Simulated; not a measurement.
According to the unnamed program at the PBEsol level (PAW), Ir in the fcc (Cu type) structure (Fm-3m) relaxes to a = 3.830 Å. Ir has 12 nearest neighbours from 2.71 Å (cuboctahedral).

Electronic character: metallic (no gap).

An equation-of-state fit gives a bulk modulus of 386 GPa. The relaxed-ion elastic constants in GPa are C11 = 646, C12 = 257, C44 = 284. The elastic constants imply a Debye temperature near 448 K.

Measured, for comparison: a (Å) 3.831 [static lattice; 0 K; as given in Daniel Mejia-Rodriguez, S. B. Trickey, Physical review. B. (2018), arXiv:1807.09216] against 3.830; B₀ (GPa) 365 [static lattice; 0 K; as given in H. Levämäki, M. P. J. Punkkinen, K. Kokko et al., Physical Review B (2014), arXiv:1402.3671] against 386; C11 (GPa) 590 [temperature not stated; as given in Michael J. Mehl, Dimitrios A. Papaconstantopoulos, Physical review. B, Condensed matter (1996), arXiv:mtrl-th/9602003] against 646. The calculation is for a static lattice.

The PBEsol relaxation kept the symmetry of its start. No spin polarisation was allowed. As this level gives no gap, shear constants depend on the k-mesh and smearing (Fermi–Dirac, 0.1 eV here). Scalar-relativistic: spin–orbit coupling is off unless named, which matters more the heavier the elements.

Potentials: the later of the program's two PAW sets.
